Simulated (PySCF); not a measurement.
Rock-salt MgO: MP2 at its full settings (correlation-consistent Gaussian bases up to quadruple zeta, correlation energy extrapolated in basis and k mesh, GTH-HF pseudopotentials with an all-electron correction) and at cheaper ones, in a cell of 2 atoms. The GTH-DZVP and GTH-SZV rows use GTH-PADE pseudopotentials and a 4×4×4 k mesh unless another is named; the STO-3G row treats all electrons. The shifts therefore mix basis, k mesh and treatment of the core.

```csv
level and setting,lattice parameter a (Å),bulk modulus B0 (GPa)
MP2 (PySCF),4.247,152
MP2/GTH-DZVP (PySCF),4.179,173
MP2/GTH-DZVP (2×2×2 k mesh) (PySCF),4.202,167
MP2/GTH-SZV (PySCF),4.319,148
MP2/GTH-SZV (2×2×2 k mesh) (PySCF),4.250,188
MP2/STO-3G (Γ point alone) (PySCF),4.096,399
```

Largest shifts from the full settings: lattice constant a -3.56 % (MP2/STO-3G (Γ point alone)), against a difference of +1.38 % of the full result from the reference 4.189 Å (measured, static lattice: zero-point anharmonic expansion removed; as tabulated in Mejia-Rodriguez and Trickey (2018), arXiv:1807.09216); bulk modulus +162 % (MP2/STO-3G (Γ point alone)), against a difference of -10.6 % of the full result from the reference 170 GPa (measured, 0 K value with the zero-point phonon effect removed; as tabulated in Mejia-Rodriguez and Trickey (2018), arXiv:1807.09216).

The full settings aren't shown to be converged themselves.

Run with cheap settings on purpose, which may leave them unconverged: MP2/GTH-DZVP, MP2/GTH-DZVP (2×2×2 k mesh), MP2/GTH-SZV, MP2/GTH-SZV (2×2×2 k mesh), MP2/STO-3G (Γ point alone).
